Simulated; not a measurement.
**AlH₄ (doublet): correlated methods under varied settings**

What do other methods and options give for AlH₄ (doublet) at this geometry, and how long do they take?

Program: an electronic-structure code, Gaussian basis. Level of theory: the settings change from run to run. These are calculated values, not measurements.

30 further runs of the same task are left out: 12 for a known fault of the program, 6 that didn't finish, 12 set aside as unsound or not needed.

## Step 1: The geometry

The geometry is a PBE0/def2-TZVP stationary point (not a proven minimum).

5 atoms, charge 0, spin multiplicity 2.

Atoms are counted from 1 here; the program's logs count them from 0.

Bond lengths: Al1–H4 1.595 Å, Al1–H5 1.595 Å, H2–H3 0.766 Å. Angles: H4–Al1–H5 120.0°.

As a file:

```xyz
5

Al   -0.05987    0.00015   -0.13277
H     0.44872    0.00180    1.98577
H    -0.31707   -0.00891    1.95639
H     0.73330    1.38331   -0.18880
H     0.73761   -1.38013   -0.19929
```

## Step 2: NEVPT2(3,5)/6-31G

Input file in.yaml:

```yaml
crystal:
  periodic: [false, false, false]
  atoms:
    - {symbol: Al, position_ang: [-0.059867, 0.000147, -0.132768]}
    - {symbol: H, position_ang: [0.448722, 0.001802, 1.985772]}
    - {symbol: H, position_ang: [-0.317066, -0.008906, 1.956389]}
    - {symbol: H, position_ang: [0.733301, 1.383310, -0.188797]}
    - {symbol: H, position_ang: [0.737612, -1.380129, -0.199290]}
basis:
  gaussian: {orbitals: 6-31G}
magnetization: {spin_polarized: false, initial_magnetization: 1}
correlation: {method: sc_nevpt2, electrons: outside_noble_gas, active_space: {window: {electrons: 3, orbitals: 5}, states: [{multiplicity: 2, weights: [1, 1, 1]}]}}
```

Started as:

```
$ dft run in.yaml --threads 1 --pin off --events-out ev --progress --plain --max-ram 2393MiB
```

Output:

```text
Functional definition: HF
  name "HF"
  cite "Fock, Z. Phys. 61, 126 (1930) doi:10.1007/BF01340294"
  parent pbe
  exchange = exact_x
  correlation = 0
465 factors; integrals over basis functions are off by at most 8.5e-8 eV
mean field evaluation 1: about -6641.8286 eV, gradient 8.6e0 eV
mean field evaluation 2: about -6641.8308 eV, gradient 8.6e0 eV
mean field evaluation 4: about -6642.4828 eV, gradient 2.6e-1 eV
mean field evaluation 8: about -6642.4838 eV, gradient 1.2e-3 eV
mean field -6642.48376334 eV, -244.1067758657 hartree, gradient 6.9e-6 eV, S^2 0.750000; 0 other end points of the search recorded, 0 dependent functions left out
reference -6642.48376334 eV, -244.1067758657 hartree; 9, 8 occupied and 12, 13 virtual orbitals, 465 factors
state -6642.85485306 eV, -244.1204131613 hartree
state -6639.74616405 eV, -244.0061709472 hartree
state -6637.35361763 eV, -243.9182464879 hartree
state -6642.85485306 eV, -244.1204131613 hartree; corrected -6643.93978196 eV, -244.1602835628 hartree
state -6639.74616405 eV, -244.0061709472 hartree; corrected -6640.86359173 eV, -244.0472356571 hartree
state -6637.35361763 eV, -243.9182464879 hartree; corrected -6638.60869764 eV, -243.9643698276 hartree
Total energy: -6641.13735711 eV, -244.0572963492 hartree
```

Wall time 0.81 s (1 thread of Intel Xeon Platinum 8488C, shared host).

From the report: 50 determinants; active occupations (of the averaged states) 1.63, 0.97, 0.35, 0.04, 0.00.

## Step 3: CCSD(T)/aug-cc-pVDZ

in.yaml: that of step 2 with these lines changed.

```diff
@@ -9,4 +9,6 @@
 basis:
-  gaussian: {orbitals: 6-31G}
+  gaussian: {orbitals: aug-cc-pVDZ}
 magnetization: {spin_polarized: false, initial_magnetization: 1}
-correlation: {method: sc_nevpt2, electrons: outside_noble_gas, active_space: {window: {electrons: 3, orbitals: 5}, states: [{multiplicity: 2, weights: [1, 1, 1]}]}}
+hamiltonian: {xc: {name: B3LYP}}
+correlation: {method: ccsd_t, electrons: valence}
+output: {forces: true}
```

Launched as before.

Output, shortened:

```text
Functional definition: B3LYP
  name "B3LYP"
  cite "Stephens, Devlin, Chabalowski & Frisch, J. Phys. Chem. 98, 11623 (1994) doi:10.1021/j100096a001"
  cite "Becke, Phys. Rev. A 38, 3098 (1988) doi:10.1103/PhysRevA.38.3098"
  cite "Lee, Yang & Parr, Phys. Rev. B 37, 785 (1988) doi:10.1103/PhysRevB.37.785"
  cite "Vosko, Wilk & Nusair, Can. J. Phys. 58, 1200 (1980) doi:10.1139/p80-159"
[...]
605 factors; integrals over basis functions are off by at most 1.1e-3 eV
[...]
mean field -6660.20648097 eV, -244.7580737255 hartree, gradient 7.6e-6 eV, S^2 0.750000; 0 other end points of the search recorded, 0 dependent functions left out
5 core orbitals not correlated: weight in the atoms' cores, before any rotation towards them, 1.000 or more for the frozen orbitals, at most 0.000 for the correlated occupied ones
reference -6643.47114115 eV, -244.1430613307 hartree; 4, 3 occupied and 54, 55 virtual orbitals, 605 factors
second order -2.58432518 eV of doubles, -0.14506595 eV of singles
cycle   1  -3.25765964 eV  change   -5.3e-1 eV  update   5.2e-2
[...]
cycle  11  -3.45146964 eV  change   -2.6e-7 eV  update   1.4e-6
perturbative correction -0.05164357 eV, -0.0018978660 hartree
[...]
Total energy: -6646.97425435 eV, -244.2717983664 hartree
Atom 0 at    -0.059867     0.000147    -0.132768 Å, force    -0.069685     0.000696    -0.171006 eV/Å
Atom 1 at     0.448722     0.001802     1.985772 Å, force     0.269933     0.002678     0.079646 eV/Å
Atom 2 at    -0.317066    -0.008906     1.956389 Å, force    -0.271069    -0.004169     0.106368 eV/Å
Atom 3 at     0.733301     1.383310    -0.188797 Å, force     0.035311     0.079328    -0.008012 eV/Å
Atom 4 at     0.737612    -1.380129    -0.199290 Å, force     0.035511    -0.078532    -0.006996 eV/Å
Dipole moment:    -0.087474    -0.000507     0.210304 e Å
```

It took 7 s on 1 thread of Intel Xeon Platinum 8488C, shared host; peak memory 0.31 GiB.

From the report: correlation -3.5031 eV; T1 0.022; largest double amplitude 0.02. The orbitals are Kohn-Sham ones, so correlation energy and T1 don't compare with those on Hartree-Fock orbitals.

## Step 4: CASCI(5,4)/def2-mTZVP

in.yaml: that of step 3 with these lines changed.

```diff
@@ -9,6 +9,5 @@
 basis:
-  gaussian: {orbitals: aug-cc-pVDZ}
+  gaussian: {orbitals: def2-mTZVP}
 magnetization: {spin_polarized: false, initial_magnetization: 1}
-hamiltonian: {xc: {name: B3LYP}}
-correlation: {method: ccsd_t, electrons: valence}
-output: {forces: true}
+correlation: {active_space: {window: {electrons: 5, orbitals: 4}, fixed_orbitals: true, states: [{multiplicity: 2, weights: [1, 1, 1, 1]}], root: 1}}
+accuracy: high
```

The command is unchanged.

Output:

```text
Functional definition: HF
  name "HF"
  cite "Fock, Z. Phys. 61, 126 (1930) doi:10.1007/BF01340294"
  parent pbe
  exchange = exact_x
  correlation = 0
674 factors; integrals over basis functions are off by at most 3.7e-9 eV
mean field evaluation 1: about -6642.6458 eV, gradient 9.8e0 eV
mean field evaluation 2: about -6642.6914 eV, gradient 9.9e0 eV
mean field evaluation 4: about -6643.5486 eV, gradient 4.3e-1 eV
mean field evaluation 8: about -6643.5522 eV, gradient 1.2e-1 eV
mean field evaluation 16: about -6643.5523 eV, gradient 3.0e-8 eV
mean field -6643.55234120 eV, -244.1460453775 hartree, gradient 3.0e-8 eV, S^2 0.750000; 0 other end points of the search recorded, 0 dependent functions left out
reference -6643.55234120 eV, -244.1460453775 hartree; 9, 8 occupied and 25, 26 virtual orbitals, 674 factors
state -6643.57737421 eV, -244.1469653238 hartree
state -6640.04143988 eV, -244.0170221338 hartree
state -6637.32665018 eV, -243.9172554524 hartree
state -6636.07716227 eV, -243.8713376188 hartree
Total energy: -6640.04143988 eV, -244.0170221338 hartree
```

It took 0.21 s on 1 thread of Intel Xeon Platinum 8488C, shared host.

From the report: 24 determinants; active occupations (of the averaged states) 1.99, 1.50, 1.00, 0.51.

## Step 5: CASSCF(1,3)/6-31G

in.yaml: that of step 4 with these lines changed.

```diff
@@ -9,5 +9,5 @@
 basis:
-  gaussian: {orbitals: def2-mTZVP}
+  gaussian: {orbitals: 6-31G}
 magnetization: {spin_polarized: false, initial_magnetization: 1}
-correlation: {active_space: {window: {electrons: 5, orbitals: 4}, fixed_orbitals: true, states: [{multiplicity: 2, weights: [1, 1, 1, 1]}], root: 1}}
+correlation: {active_space: {window: {electrons: 1, orbitals: 3}, states: [{multiplicity: 2, weights: [1, 1, 1]}]}}
 accuracy: high
```

Same command.

Output:

```text
Functional definition: HF
  name "HF"
  cite "Fock, Z. Phys. 61, 126 (1930) doi:10.1007/BF01340294"
  parent pbe
  exchange = exact_x
  correlation = 0
483 factors; integrals over basis functions are off by at most 2.6e-9 eV
mean field evaluation 1: about -6641.8284 eV, gradient 8.6e0 eV
mean field evaluation 2: about -6641.8307 eV, gradient 8.6e0 eV
mean field evaluation 4: about -6642.4828 eV, gradient 2.6e-1 eV
mean field evaluation 8: about -6642.4838 eV, gradient 1.2e-3 eV
mean field -6642.48376336 eV, -244.1067758662 hartree, gradient 7.5e-8 eV, S^2 0.750000; 0 other end points of the search recorded, 0 dependent functions left out
reference -6642.48376336 eV, -244.1067758662 hartree; 9, 8 occupied and 12, 13 virtual orbitals, 483 factors
state -6642.41112697 eV, -244.1041065282 hartree
state -6639.21593722 eV, -243.9866854706 hartree
state -6636.17676437 eV, -243.8749979285 hartree
Total energy: -6639.26794285 eV, -243.9885966424 hartree
```

Wall time 0.24 s (1 thread of Intel Xeon Platinum 8488C, shared host).

From the report: 3 determinants; active occupations (of the averaged states) 0.33, 0.33, 0.33.

## Step 6: MP2 on UHF/def2-mTZVP

in.yaml: that of step 5 with these lines changed.

```diff
@@ -9,5 +9,5 @@
 basis:
-  gaussian: {orbitals: 6-31G}
-magnetization: {spin_polarized: false, initial_magnetization: 1}
-correlation: {active_space: {window: {electrons: 1, orbitals: 3}, states: [{multiplicity: 2, weights: [1, 1, 1]}]}}
-accuracy: high
+  gaussian: {orbitals: def2-mTZVP}
+magnetization: {spin_polarized: true, initial_magnetization: 1}
+correlation: {method: mp2, electrons: all}
+scf: {lower_state_search: light}
```

Same command.

Output:

```text
Functional definition: HF
  name "HF"
  cite "Fock, Z. Phys. 61, 126 (1930) doi:10.1007/BF01340294"
  parent pbe
  exchange = exact_x
  correlation = 0
340 factors; integrals over basis functions are off by at most 1.5e-3 eV
mean field evaluation 1: about -6642.4247 eV, gradient 7.5e0 eV
mean field evaluation 2: about -6642.6587 eV, gradient 7.9e0 eV
mean field evaluation 4: about -6643.5492 eV, gradient 6.3e-1 eV
mean field evaluation 8: about -6643.5661 eV, gradient 2.8e-1 eV
mean field -6643.56863847 eV, -244.1466442913 hartree, gradient 2.1e-6 eV, S^2 0.751689; 0 other end points of the search recorded, 0 dependent functions left out
reference -6643.56863847 eV, -244.1466442913 hartree; 9, 8 occupied and 25, 26 virtual orbitals, 340 factors
second order -3.55618090 eV of doubles, -0.00000000 eV of singles
Total energy: -6647.12481938 eV, -244.2773315291 hartree
```

It took 0.15 s on 1 thread of Intel Xeon Platinum 8488C, shared host.

From the report: ⟨S²⟩ of the determinant 0.752 (pure doublet: 0.75).

## Step 7: CISD/6-31G*

in.yaml: that of step 6 with these lines changed.

```diff
@@ -9,5 +9,4 @@
 basis:
-  gaussian: {orbitals: def2-mTZVP}
-magnetization: {spin_polarized: true, initial_magnetization: 1}
-correlation: {method: mp2, electrons: all}
-scf: {lower_state_search: light}
+  gaussian: {orbitals: "6-31G*"}
+magnetization: {spin_polarized: false, initial_magnetization: 1}
+correlation: {active_space: {ras: {orbitals: [3, 1, 18], electrons: 7, max_holes: 2, max_particles: 2}, fixed_orbitals: true}}
```

The command is unchanged.

Output:

```text
Functional definition: HF
  name "HF"
  cite "Fock, Z. Phys. 61, 126 (1930) doi:10.1007/BF01340294"
  parent pbe
  exchange = exact_x
  correlation = 0
293 factors; integrals over basis functions are off by at most 1.2e-3 eV
mean field evaluation 1: about -6642.3366 eV, gradient 9.3e0 eV
mean field evaluation 2: about -6642.3491 eV, gradient 9.3e0 eV
mean field evaluation 4: about -6643.0912 eV, gradient 3.8e-1 eV
mean field evaluation 8: about -6643.0938 eV, gradient 9.7e-5 eV
mean field -6643.09377294 eV, -244.1291933047 hartree, gradient 2.6e-6 eV, S^2 0.750000; 0 other end points of the search recorded, 0 dependent functions left out
reference -6643.09377294 eV, -244.1291933047 hartree; 9, 8 occupied and 18, 19 virtual orbitals, 293 factors
state -6645.29958494 eV, -244.2102554008 hartree
Total energy: -6645.29958494 eV, -244.2102554008 hartree
```

It took 0.27 s on 1 thread of Intel Xeon Platinum 8488C, shared host.

From the report: 8,014 determinants.

## Step 8: CCSDT on UHF/6-31G

in.yaml: that of step 7 with these lines changed.

```diff
@@ -9,4 +9,6 @@
 basis:
-  gaussian: {orbitals: "6-31G*"}
-magnetization: {spin_polarized: false, initial_magnetization: 1}
-correlation: {active_space: {ras: {orbitals: [3, 1, 18], electrons: 7, max_holes: 2, max_particles: 2}, fixed_orbitals: true}}
+  gaussian: {orbitals: 6-31G}
+magnetization: {spin_polarized: true, initial_magnetization: 1}
+correlation: {method: ccsdt, electrons: outside_noble_gas, diis_vectors: 1}
+scf: {omitted_lower_state_checks: [cluster_reference]}
+output: {forces: true}
```

Launched as before.

Output, shortened:

```text
Functional definition: HF
  name "HF"
  cite "Fock, Z. Phys. 61, 126 (1930) doi:10.1007/BF01340294"
  parent pbe
[...]
465 factors; integrals over basis functions are off by at most 8.5e-8 eV
[...]
mean field -6642.49366416 eV, -244.1071397141 hartree, gradient 1.5e-6 eV, S^2 0.751315; 0 other end points of the search recorded, 0 dependent functions left out
5 core orbitals not correlated: weight in the atoms' cores, before any rotation towards them, 1.000 or more for the frozen orbitals, at most 0.000 for the correlated occupied ones
reference -6642.49366416 eV, -244.1071397141 hartree; 4, 3 occupied and 12, 13 virtual orbitals, 465 factors
second order -1.33677511 eV of doubles, -0.00000000 eV of singles
cycle   1  -1.71470907 eV  change   -3.8e-1 eV  update   5.4e-2
[...]
cycle  15  -1.94457469 eV  change   -4.5e-7 eV  update   6.9e-7
[...]
Total energy: -6644.43823886 eV, -244.1786015159 hartree
Atom 0 at    -0.059867     0.000147    -0.132768 Å, force    -0.484778     0.000599    -0.587650 eV/Å
Atom 1 at     0.448722     0.001802     1.985772 Å, force    -0.338546    -0.006292     0.286348 eV/Å
Atom 2 at    -0.317066    -0.008906     1.956389 Å, force     0.378978     0.004333     0.321109 eV/Å
Atom 3 at     0.733301     1.383310    -0.188797 Å, force     0.221574     0.411320    -0.009031 eV/Å
Atom 4 at     0.737612    -1.380129    -0.199290 Å, force     0.222771    -0.409961    -0.010775 eV/Å
Dipole moment:    -0.104614    -0.000644     0.209330 e Å
Checks for a lower state left out: cluster_reference
```

Wall time 1.5 s (1 thread of Intel Xeon Platinum 8488C, shared host).

From the report: ⟨S²⟩ of the determinant 0.751 (pure doublet: 0.75); correlation -1.9446 eV; T1 0.012; largest double amplitude 0.04.

## Step 9: CCSD(T) on UHF/6-31G

in.yaml: that of step 8 with these lines changed.

```diff
@@ -11,4 +11,4 @@
 magnetization: {spin_polarized: true, initial_magnetization: 1}
-correlation: {method: ccsdt, electrons: outside_noble_gas, diis_vectors: 1}
-scf: {omitted_lower_state_checks: [cluster_reference]}
-output: {forces: true}
+correlation: {method: ccsd_t, electrons: all}
+accuracy: high
+scf: {lower_state_search: light}
```

Same command.

Output, shortened:

```text
Functional definition: HF
  name "HF"
  cite "Fock, Z. Phys. 61, 126 (1930) doi:10.1007/BF01340294"
  parent pbe
[...]
483 factors; integrals over basis functions are off by at most 2.6e-9 eV
[...]
mean field -6642.49366418 eV, -244.1071397146 hartree, gradient 1.5e-8 eV, S^2 0.751315; 1 other end points of the search recorded, 0 dependent functions left out
determinant -6642.49366418 eV, -244.1071397146 hartree, with singles and doubles -6644.49406729 eV, -244.1806531731 hartree
determinant -6639.33146677 eV, -243.9909311033 hartree, with singles and doubles -6641.53690863 eV, -244.0719795967 hartree
reference -6642.49366418 eV, -244.1071397146 hartree; 9, 8 occupied and 12, 13 virtual orbitals, 483 factors
second order -1.42320002 eV of doubles, -0.00000000 eV of singles
cycle   1  -2.00041264 eV  change   -9.5e-6 eV  update   1.7e-4
[...]
cycle  14  -2.00042187 eV  change  -4.0e-10 eV  update   1.7e-9
perturbative correction -0.02026851 eV, -0.0007448540 hartree
Total energy: -6644.51435455 eV, -244.1813987163 hartree
```

It took 0.57 s on 1 thread of Intel Xeon Platinum 8488C, shared host.

From the report: ⟨S²⟩ of the determinant 0.751 (pure doublet: 0.75); correlation -2.0207 eV; T1 0.007; largest double amplitude 0.04.

## Step 10: CCSD/6-31G

in.yaml: that of step 9 with these lines changed.

```diff
@@ -10,5 +10,6 @@
   gaussian: {orbitals: 6-31G}
-magnetization: {spin_polarized: true, initial_magnetization: 1}
-correlation: {method: ccsd_t, electrons: all}
-accuracy: high
-scf: {lower_state_search: light}
+magnetization: {spin_polarized: false, initial_magnetization: 1}
+hamiltonian: {xc: {name: r2SCAN}}
+correlation: {method: ccsd, electrons: outside_noble_gas, diis_vectors: 1}
+scf: {lower_state_search: off}
+output: {forces: true}
```

Launched as before.

Output, shortened:

```text
Functional definition: r2SCAN
  name "r2SCAN"
  cite "Furness, Kaplan, Ning, Perdew & Sun, J. Phys. Chem. Lett. 11, 8208 (2020) doi:10.1021/acs.jpclett.0c02405"
  cite "Furness, Kaplan, Ning, Perdew & Sun, J. Phys. Chem. Lett. 11, 9248 (2020) doi:10.1021/acs.jpclett.0c03077"
  parent r2scan
[...]
266 factors; integrals over basis functions are off by at most 1.1e-3 eV
[...]
mean field -6657.64076126 eV, -244.6637852652 hartree, gradient 1.0e-5 eV, S^2 0.750000; 0 other end points of the search recorded, 0 dependent functions left out
5 core orbitals not correlated: weight in the atoms' cores, before any rotation towards them, 1.000 or more for the frozen orbitals, at most 0.000 for the correlated occupied ones
reference -6642.33076098 eV, -244.1011531325 hartree; 4, 3 occupied and 12, 13 virtual orbitals, 266 factors
second order -1.40043697 eV of doubles, -0.09720975 eV of singles
cycle   1  -1.86875688 eV  change   -3.7e-1 eV  update   5.0e-2
[...]
cycle  12  -2.05064715 eV  change   -3.0e-7 eV  update   1.7e-6
[...]
Total energy: -6644.38140813 eV, -244.1765130252 hartree
Atom 0 at    -0.059867     0.000147    -0.132768 Å, force    -0.469994     0.000687    -0.596746 eV/Å
Atom 1 at     0.448722     0.001802     1.985772 Å, force    -0.351811    -0.006512     0.289731 eV/Å
Atom 2 at    -0.317066    -0.008906     1.956389 Å, force     0.392647     0.004505     0.325746 eV/Å
Atom 3 at     0.733301     1.383310    -0.188797 Å, force     0.213997     0.396196    -0.008576 eV/Å
Atom 4 at     0.737612    -1.380129    -0.199290 Å, force     0.215161    -0.394876    -0.010154 eV/Å
Dipole moment:    -0.106248    -0.000651     0.209405 e Å
Checks for a lower state left out: starts, cluster_reference, orbital_swaps, neighbouring_geometries, increment
```

It took 1.7 s on 1 thread of Intel Xeon Platinum 8488C, shared host.

From the report: correlation -2.0506 eV; T1 0.019; largest double amplitude 0.04. The orbitals are Kohn-Sham ones, so correlation energy and T1 don't compare with those on Hartree-Fock orbitals.

## Step 11: All runs side by side

Where basis and cores are those of an earlier FCI/6-31G run (-6644.4386 eV), and the state is the same kind, the miss against it is given.

```
                                               level         correlated  functions  energy (eV)  from FCI (meV)    time
          NEVPT2(3,5)/6-31G (mean of several states)  outside noble gas         21   -6641.1374                  0.81 s
             CCSD(T)/aug-cc-pVDZ (on B3LYP orbitals)            valence         63   -6646.9743                     7 s
CASCI(5,4)/def2-mTZVP (excited root 1 of an average)                            34   -6640.0414                  0.21 s
          CASSCF(1,3)/6-31G (mean of several states)                            21   -6639.2679                  0.24 s
                               MP2 on UHF/def2-mTZVP                all         34   -6647.1248                  0.15 s
                                         CISD/6-31G*  outside noble gas         27   -6645.2996                  0.27 s
                                  CCSDT on UHF/6-31G  outside noble gas         21   -6644.4382             0.3   1.5 s
                                CCSD(T) on UHF/6-31G                all         21   -6644.5144                  0.57 s
                     CCSD/6-31G (on r2SCAN orbitals)  outside noble gas         21   -6644.3814            57.2   1.7 s
```

## Step 12: What came out

```
quantity                                         value
    runs                                             9
quickest                 MP2 on UHF/def2-mTZVP, 0.15 s
 slowest  CCSD(T)/aug-cc-pVDZ (on B3LYP orbitals), 7 s
```

**Reading.** Total energies in different bases, with other cores or another treatment of relativity can't be set against each other. CCSD(T)/aug-cc-pVDZ (on B3LYP orbitals) took 47 times as long as MP2 on UHF/def2-mTZVP; the jobs differ in more than the method. Among the correlated runs with a miss given, it spans +0 to +57 meV. Cores frozen from Kohn-Sham orbitals shift the total energy.
